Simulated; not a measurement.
bcc V was calculated with PBEsol (PAW).

Numerical settings: plane-wave cutoff 520 eV, 26×26×26 k mesh, Fermi–Dirac smearing 0.05 eV, no spin polarisation, scalar-relativistic PAW data made under PBE.

Energies at three volumes about the minimum:

```
V (Å³/atom)  E − E_lowest (meV/atom)
-----------  -----------------------
12.700                          3.09
12.959                          0.00
13.218                          3.26
```

Q: Fit a parabola by hand: where is the minimum, what lattice constant follows, and what is the bulk modulus?

A: Slopes: (0.00 − 3.09)/(12.959 − 12.700) = -11.931 and (3.26 − 0.00)/(13.218 − 12.959) = 12.587 meV/Å³. Curvature E″ = 2 × (12.587 − (-11.931))/(13.218 − 12.700) = 94.664 meV/Å⁶. From the middle of the first interval, the slope vanishes at V0 = 12.8295 − (-11.931)/94.664 = 12.956 Å³/atom. B = V0 E″ = 12.956 × 94.664 meV/Å³ × 0.1602 GPa per meV/Å³ = 197 GPa. With 2 atoms in the cube, a = (2 × 12.956)^(1/3) = 2.959 Å. The full Birch–Murnaghan fit to all volumes gives V0 = 12.951 Å³/atom and B0 = 197 GPa.

Measured, for comparison: bulk modulus 161 GPa (corrected for temperature and zero-point phonon effects, sources range from 159 to 166; as tabulated in Levämäki et al. (2014), arXiv:1402.3671); lattice constant a 3.021 Å (static lattice: zero-point anharmonic expansion removed; as tabulated in Mejia-Rodriguez and Trickey (2018), arXiv:1807.09216). Computed less measured: bulk modulus +22 % (+19 % to +24 % over the range).
